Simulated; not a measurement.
# B2H (doublet): one geometry, many settings at a displaced geometry (v2), part 2 of 2

Gaussian basis; the settings change from run to run. The steps go on from the part before.

## Step 10: CCSDTQ on UHF/STO-3G

The input, in.yaml:

```yaml
crystal:
  periodic: [false, false, false]
  atoms:
    - {symbol: B, position_ang: [0.084376, 0.005225, 0.110087]}
    - {symbol: B, position_ang: [-0.080498, 0.013599, -1.401031]}
    - {symbol: H, position_ang: [-0.003878, -0.018825, 1.290944]}
basis:
  gaussian: {orbitals: STO-3G}
magnetization: {spin_polarized: true, initial_magnetization: 1}
correlation: {method: ccsdtq, electrons: outside_noble_gas}
```

The run is started by

```
$ dft run in.yaml --threads 1 --pin off --events-out ev --progress --plain --max-ram 2393MiB
```

Standard output:

```text
Functional definition: HF
  name "HF"
  cite "Fock, Z. Phys. 61, 126 (1930) doi:10.1007/BF01340294"
  parent pbe
  exchange = exact_x
  correlation = 0
167 factors; integrals over basis functions are off by at most 1.7e-8 eV
mean field evaluation 1: about -1332.4399 eV, gradient 8.8e0 eV
mean field evaluation 2: about -1332.4442 eV, gradient 8.8e0 eV
mean field evaluation 4: about -1333.4477 eV, gradient 1.7e0 eV
mean field evaluation 8: about -1333.5527 eV, gradient 1.6e-1 eV
mean field evaluation 16: about -1333.1439 eV, gradient 8.2e0 eV
mean field evaluation 32: about -1335.2196 eV, gradient 3.6e-1 eV
mean field evaluation 64: about -1333.4489 eV, gradient 1.7e0 eV
mean field evaluation 96: about -1334.0737 eV, gradient 2.7e0 eV
mean field evaluation 128: about -1334.8810 eV, gradient 9.7e-7 eV
mean field evaluation 160: about -1334.4959 eV, gradient 3.5e-2 eV
mean field evaluation 192: about -1334.0546 eV, gradient 3.0e0 eV
mean field evaluation 224: about -1334.4941 eV, gradient 2.5e-4 eV
mean field evaluation 256: about -1334.1952 eV, gradient 1.4e0 eV
mean field evaluation 288: about -1334.8719 eV, gradient 1.3e-1 eV
mean field evaluation 320: about -1333.5706 eV, gradient 1.3e0 eV
mean field evaluation 352: about -1335.1730 eV, gradient 6.1e-4 eV
mean field evaluation 384: about -1334.8810 eV, gradient 4.5e-3 eV
mean field evaluation 416: about -1324.7476 eV, gradient 6.1e0 eV
mean field evaluation 448: about -1333.5891 eV, gradient 9.2e-1 eV
mean field evaluation 480: about -1333.5489 eV, gradient 4.4e-2 eV
mean field evaluation 512: about -1332.2782 eV, gradient 4.9e-1 eV
mean field evaluation 544: about -1335.1721 eV, gradient 1.6e-1 eV
mean field evaluation 576: about -1334.7898 eV, gradient 4.0e-1 eV
mean field evaluation 608: about -1333.7437 eV, gradient 6.3e-1 eV
mean field evaluation 640: about -1333.2548 eV, gradient 3.0e0 eV
mean field evaluation 672: about -1334.4938 eV, gradient 3.3e-3 eV
mean field evaluation 704: about -1333.5467 eV, gradient 2.8e-2 eV
mean field evaluation 736: about -1331.6239 eV, gradient 2.4e-1 eV
mean field evaluation 768: about -1331.6246 eV, gradient 6.0e-2 eV
mean field evaluation 800: about -1334.6173 eV, gradient 4.0e0 eV
mean field evaluation 832: about -1333.5451 eV, gradient 4.5e-3 eV
mean field evaluation 864: about -1333.8065 eV, gradient 5.1e-1 eV
mean field evaluation 896: about -1329.7465 eV, gradient 1.3e1 eV
mean field evaluation 928: about -1327.3255 eV, gradient 9.5e0 eV
mean field evaluation 960: about -1333.6813 eV, gradient 6.9e0 eV
mean field evaluation 992: about -1334.8691 eV, gradient 7.9e-2 eV
mean field evaluation 1024: about -1333.6520 eV, gradient 7.8e-1 eV
mean field evaluation 1056: about -1334.7567 eV, gradient 1.5e0 eV
mean field evaluation 1088: about -1334.8105 eV, gradient 4.3e-1 eV
mean field evaluation 1120: about -1334.8223 eV, gradient 2.8e-1 eV
mean field evaluation 1152: about -1333.8920 eV, gradient 5.0e-4 eV
mean field -1335.22485891 eV, -49.0686085170 hartree, gradient 2.1e-6 eV, S^2 1.752095; 29 other end points of the search recorded, 0 dependent functions left out
determinant -1335.22485891 eV, -49.0686085170 hartree, with singles and doubles -1337.46170699 eV, -49.1508111677 hartree
determinant -1335.17301459 eV, -49.0667032732 hartree, with singles and doubles -1337.44881769 eV, -49.1503374946 hartree
determinant -1334.88102720 eV, -49.0559729348 hartree, with singles and doubles -1337.34562450 eV, -49.1465452150 hartree
determinant -1334.69052496 eV, -49.0489721065 hartree, with singles and doubles -1337.46979854 eV, -49.1511085268 hartree
determinant -1334.53595959 eV, -49.0432919341 hartree, with singles and doubles -1336.78559594 eV, -49.1259645449 hartree
determinant -1334.49383166 eV, -49.0417437611 hartree, with singles and doubles -1336.76317622 eV, -49.1251406356 hartree
determinant -1333.89200952 eV, -49.0196272054 hartree, with singles and doubles -1336.78899323 eV, -49.1260893930 hartree
determinant -1333.84742181 eV, -49.0179886373 hartree, with singles and doubles -1336.13173467 eV, -49.1019355864 hartree
determinant -1333.76921521 eV, -49.0151145977 hartree, with singles and doubles -1336.72577085 eV, -49.1237660136 hartree
determinant -1333.55238769 eV, -49.0071463333 hartree, with singles and doubles -1335.85898401 eV, -49.0919121845 hartree
determinant -1333.54510120 eV, -49.0068785596 hartree, with singles and doubles -1335.80077820 eV, -49.0897731606 hartree
determinant -1332.26602036 eV, -48.9598732057 hartree, with singles and doubles -1335.20876816 eV, -49.0680171929 hartree
determinant -1332.21507252 eV, -48.9580009074 hartree, with singles and doubles -1335.19826193 eV, -49.0676310961 hartree
determinant -1335.22485891 eV, -49.0686085170 hartree, with singles and doubles -1337.77189189 eV, -49.1622102525 hartree
determinant -1335.17301459 eV, -49.0667032732 hartree, with singles and doubles -1337.77130660 eV, -49.1621887435 hartree
determinant -1334.88102720 eV, -49.0559729348 hartree, with singles and doubles -1337.60842048 eV, -49.1562027890 hartree
determinant -1334.69052496 eV, -49.0489721065 hartree, with singles and doubles -1337.69494882 eV, -49.1593826469 hartree
determinant -1334.53595959 eV, -49.0432919341 hartree, with singles and doubles -1336.82265568 eV, -49.1273264654 hartree
determinant -1334.49383166 eV, -49.0417437611 hartree, with singles and doubles -1336.79682309 eV, -49.1263771352 hartree
determinant -1333.89200952 eV, -49.0196272054 hartree, with singles and doubles -1336.82830157 eV, -49.1275339480 hartree
determinant -1333.84742181 eV, -49.0179886373 hartree, with singles and doubles -1336.78925626 eV, -49.1260990592 hartree
determinant -1333.76921521 eV, -49.0151145977 hartree, with singles and doubles -1336.82488369 eV, -49.1274083431 hartree
determinant -1333.55238769 eV, -49.0071463333 hartree, with singles and doubles -1335.69849547 eV, -49.0860143396 hartree
determinant -1333.54510120 eV, -49.0068785596 hartree, with singles and doubles -1335.83211553 eV, -49.0909247861 hartree
determinant -1332.26602036 eV, -48.9598732057 hartree, with singles and doubles -1335.30095362 eV, -49.0714049460 hartree
determinant -1332.21507252 eV, -48.9580009074 hartree, with singles and doubles -1335.27520872 eV, -49.0704588384 hartree
2 core orbitals not correlated: weight in the atoms' cores, before any rotation towards them, 1.000 or more for the frozen orbitals, at most 0.000 for the correlated occupied ones
reference -1335.22485891 eV, -49.0686085170 hartree; 4, 3 occupied and 5, 6 virtual orbitals, 167 factors
second order -1.23896385 eV of doubles, -0.00000000 eV of singles
cycle   1  -1.62037851 eV  change   -3.8e-1 eV  update   7.3e-2
cycle   2  -2.00258593 eV  change   -3.8e-1 eV  update   5.5e-2
cycle   3  -2.21529280 eV  change   -2.1e-1 eV  update   3.9e-2
cycle   4  -2.26589834 eV  change   -5.1e-2 eV  update   3.0e-2
cycle   5  -2.29416268 eV  change   -2.8e-2 eV  update   2.9e-2
cycle   6  -2.29073797 eV  change    3.4e-3 eV  update   2.9e-2
cycle   7  -2.18404524 eV  change    1.1e-1 eV  update   2.9e-2
cycle   8  -1.78492068 eV  change    4.0e-1 eV  update   2.8e-2
cycle   9  -2.06628365 eV  change   -2.8e-1 eV  update   1.9e-2
cycle  10  -1.91767568 eV  change    1.5e-1 eV  update   2.5e-2
cycle  11  -1.86355627 eV  change    5.4e-2 eV  update   1.9e-2
cycle  12  -1.77045526 eV  change    9.3e-2 eV  update   1.5e-2
cycle  13  -1.81433214 eV  change   -4.4e-2 eV  update   1.1e-2
cycle  14  -1.69307541 eV  change    1.2e-1 eV  update   1.2e-2
cycle  15  -1.95884094 eV  change   -2.7e-1 eV  update   8.5e-3
cycle  16  -1.69075126 eV  change    2.7e-1 eV  update   1.9e-2
cycle  17  -1.64729953 eV  change    4.3e-2 eV  update   6.9e-3
cycle  18  -1.70916255 eV  change   -6.2e-2 eV  update   9.8e-3
cycle  19  -1.72034288 eV  change   -1.1e-2 eV  update   5.5e-3
cycle  20  -1.69550843 eV  change    2.5e-2 eV  update   4.5e-3
cycle  21  -1.72975337 eV  change   -3.4e-2 eV  update   5.7e-3
cycle  22  -1.75897416 eV  change   -2.9e-2 eV  update   3.3e-3
cycle  23  -1.75036995 eV  change    8.6e-3 eV  update   2.4e-3
cycle  24  -1.75089790 eV  change   -5.3e-4 eV  update   1.6e-3
cycle  25  -1.75992981 eV  change   -9.0e-3 eV  update   1.3e-3
cycle  26  -1.76116317 eV  change   -1.2e-3 eV  update   1.1e-3
cycle  27  -1.76041189 eV  change    7.5e-4 eV  update   8.0e-4
cycle  28  -1.75979631 eV  change    6.2e-4 eV  update   5.0e-4
cycle  29  -1.75943664 eV  change    3.6e-4 eV  update   2.6e-4
cycle  30  -1.75908520 eV  change    3.5e-4 eV  update   1.8e-4
cycle  31  -1.75899757 eV  change    8.8e-5 eV  update   1.1e-4
cycle  32  -1.75893521 eV  change    6.2e-5 eV  update   6.5e-5
cycle  33  -1.75902237 eV  change   -8.7e-5 eV  update   4.2e-5
cycle  34  -1.75903637 eV  change   -1.4e-5 eV  update   2.4e-5
cycle  35  -1.75903300 eV  change    3.4e-6 eV  update   1.4e-5
cycle  36  -1.75902931 eV  change    3.7e-6 eV  update   9.3e-6
cycle  37  -1.75903193 eV  change   -2.6e-6 eV  update   6.6e-6
cycle  38  -1.75904063 eV  change   -8.7e-6 eV  update   5.4e-6
cycle  39  -1.75905066 eV  change   -1.0e-5 eV  update   4.6e-6
cycle  40  -1.75905738 eV  change   -6.7e-6 eV  update   3.0e-6
cycle  41  -1.75905911 eV  change   -1.7e-6 eV  update   1.8e-6
cycle  42  -1.75906436 eV  change   -5.3e-6 eV  update   1.4e-6
cycle  43  -1.75906569 eV  change   -1.3e-6 eV  update   1.6e-6
cycle   1  -1.75906605 eV  update   1.5e-6
cycle   2  -1.75906587 eV  change    1.8e-7 eV  update   1.3e-6
cycle   3  -1.75906497 eV  change    9.0e-7 eV  update   1.4e-6
cycle   4  -1.75906256 eV  change    2.4e-6 eV  update   1.5e-6
cycle   5  -1.75906020 eV  change    2.4e-6 eV  update   1.5e-6
cycle   6  -1.75905925 eV  change    9.4e-7 eV  update   1.5e-6
cycle   7  -1.75905845 eV  change    8.0e-7 eV  update   1.3e-6
cycle   8  -1.75905747 eV  change    9.8e-7 eV  update   1.1e-6
cycle   9  -1.75905596 eV  change    1.5e-6 eV  update   9.4e-7
cycle  10  -1.75905522 eV  change    7.3e-7 eV  update   8.1e-7
cycle  11  -1.75905483 eV  change    3.9e-7 eV  update   7.8e-7
cycle  12  -1.75905442 eV  change    4.0e-7 eV  update   6.7e-7
cycle  13  -1.75905389 eV  change    5.4e-7 eV  update   4.7e-7
cycle  14  -1.75905345 eV  change    4.4e-7 eV  update   2.8e-7
cycle  15  -1.75905310 eV  change    3.5e-7 eV  update   1.6e-7
cycle  16  -1.75905297 eV  change    1.4e-7 eV  update   1.1e-7
the amplitudes ended above the screening CCSD energy; trying again from the screening CCSD amplitudes
cycle   1  -2.54703554 eV  change   -2.6e-6 eV  update   7.6e-2
cycle   2  -2.58525483 eV  change   -3.8e-2 eV  update   4.3e-2
cycle   3  -2.52539623 eV  change    6.0e-2 eV  update   3.3e-2
cycle   4  -2.58150148 eV  change   -5.6e-2 eV  update   4.3e-2
cycle   5  -2.67645425 eV  change   -9.5e-2 eV  update   3.8e-2
cycle   6  -2.67379567 eV  change    2.7e-3 eV  update   3.4e-2
cycle   7  -2.69326883 eV  change   -1.9e-2 eV  update   3.4e-2
cycle   8  -2.98778822 eV  change   -2.9e-1 eV  update   3.3e-2
cycle   9  -3.12244452 eV  change   -1.3e-1 eV  update   1.9e-2
cycle  10  -3.12580480 eV  change   -3.4e-3 eV  update   7.2e-3
cycle  11  -3.14041280 eV  change   -1.5e-2 eV  update   3.4e-3
cycle  12  -3.14620936 eV  change   -5.8e-3 eV  update   2.0e-3
cycle  13  -3.12780084 eV  change    1.8e-2 eV  update   1.2e-3
cycle  14  -3.13402914 eV  change   -6.2e-3 eV  update   1.3e-3
cycle  15  -3.13195784 eV  change    2.1e-3 eV  update   8.4e-4
cycle  16  -3.13821505 eV  change   -6.3e-3 eV  update   8.8e-4
cycle  17  -3.14227535 eV  change   -4.1e-3 eV  update   4.6e-4
cycle  18  -3.14203888 eV  change    2.4e-4 eV  update   2.6e-4
cycle  19  -3.14247933 eV  change   -4.4e-4 eV  update   2.0e-4
cycle  20  -3.14207373 eV  change    4.1e-4 eV  update   1.4e-4
cycle  21  -3.14153740 eV  change    5.4e-4 eV  update   8.9e-5
cycle  22  -3.14151457 eV  change    2.3e-5 eV  update   5.1e-5
cycle  23  -3.14159446 eV  change   -8.0e-5 eV  update   2.8e-5
cycle  24  -3.14165490 eV  change   -6.0e-5 eV  update   1.4e-5
cycle  25  -3.14162060 eV  change    3.4e-5 eV  update   7.8e-6
cycle  26  -3.14160523 eV  change    1.5e-5 eV  update   4.0e-6
cycle  27  -3.14160838 eV  change   -3.1e-6 eV  update   2.2e-6
cycle  28  -3.14161032 eV  change   -1.9e-6 eV  update   1.4e-6
cycle  29  -3.14161080 eV  change   -4.7e-7 eV  update   7.2e-7
WARN: the amplitudes ended 0.788 eV above the screening CCSD of this reference; a lower solution may exist
WARN: these amplitudes may be one of several solutions (largest doubles amplitude 0.95, level shift 0.00 eV)
Total energy: -1336.98391188 eV, -49.1332525212 hartree
```

Run time: 14 s. Hardware: 1 thread of Arm Neoverse V2, shared host.

From the report: ⟨S²⟩ of the determinant 1.752 (pure doublet: 0.75); correlation -1.7591 eV; T1 0.055; largest double amplitude 0.95. The determinant is far from a pure spin state, so its energy mixes those of several spin states (harmless only where they are near-degenerate, as at dissociation). The report flags that the cluster equations may have other roots.

## Step 11: The runs in one table

 † marks a result that the program doubts.

```tsv
level	correlated	functions	energy (eV)	time
CASSCF(1,10)/def2-SVP		33	-1351.9243	3.4 s
CISD/cc-pVDZ (beside a point charge)	outside noble gas	33	-1357.3903	0.7 s
NEVPT2(3,10)/cc-pVDZ	valence	33	-1356.8688	7.5 s
HF/cc-pVDZ		33	-1353.1564	0.42 s
BCCD on ROHF/cc-pVDZ	all	33	-1357.2949	14 s
CISDTQ/STO-3G	outside noble gas	11	-1336.9687	0.27 s
BCCD(T) on ROHF/6-31G*	all	32	-1357.2500	3.3 s
CCSDT(Q) on UHF/cc-pVDZ †	valence	33	-1358.6650	11 s
CCSDTQ on UHF/STO-3G †	outside noble gas	11	-1336.9839	14 s
```

## Step 12: Outcome

The summary covers parts 1 to 2.

| quantity | value |
| --- | --- |
| runs | 9 |
| quickest | CISDTQ/STO-3G, 0.27 s |
| slowest | CCSDTQ on UHF/STO-3G †, 14 s |

What this shows: Total energies in different bases, with other cores or another treatment of relativity can't be set against each other. CCSDTQ on UHF/STO-3G † took 52 times as long as CISDTQ/STO-3G; the jobs differ in more than the method.
